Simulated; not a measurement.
With r²SCAN (plane waves, PAW), In₂O₃ in the corundum structure (R-3c) relaxes to a = 5.509 Å, c = 14.563 Å. Against the elements it lies at -1.80 eV/atom, with no fitted shifts.

It is gapped at this level: 1.80 eV (indirect). The screened hybrid HSE06 puts the gap at 2.73 eV. Gap from r²SCAN with spin–orbit coupling: 1.80 eV. The electron mass is 0.19 mₑ (isotropic). The hole mass is 0.70, 2.7, 16 mₑ (principal values).

The bulk modulus is 172 GPa. The relaxed-ion elastic constants in GPa are C11 = 299, C12 = 157, C13 = 119, C14 = 8.2, C33 = 226, C44 = 66.3. The elastic constants imply a Debye temperature near 440 K. Perturbation theory gives ε∞ = 4.55 (xx = yy), 4.32 (zz). Letting the ions move raises it to ε0 = 11.2 (xx = yy), 14.1 (zz). Born charges are In +3.35, O -2.24 e. Without the LO–TO term the highest mode at Γ lies at 18.30 THz. Bader charges are In +1.95, O -1.30 e.

Measured, for comparison: gap (eV) 3.02 [optical gap; temperature not stated; as given in Jiangang He, Cesare Franchini, Journal of Physics Condensed Matter (2017), arXiv:1706.08159] against 1.80 (1.80 with spin–orbit coupling); HSE06 2.73. The calculation is for a static lattice.

The workflow started from a Materials Project entry (that database holds measured and hypothetical structures alike); the Crystallography Open Database files this formula in space group No. 167, but the cells were not matched. It is not the phase usual at ambient conditions (space group No. 206). Symmetry was held in the r²SCAN relaxation; whether a distortion lowers the energy is not shown. The references are the lowest solids computed at this level, not always the standard phases (solids in place of the gases). Scalar-relativistic: spin–orbit coupling is off unless named, which matters more the heavier the elements.

Potentials: the earlier of the program's two PAW sets. The files were generated under PBE; for other functionals the program regenerates the frozen cores, and for LDA and PBEsol the local potential too.
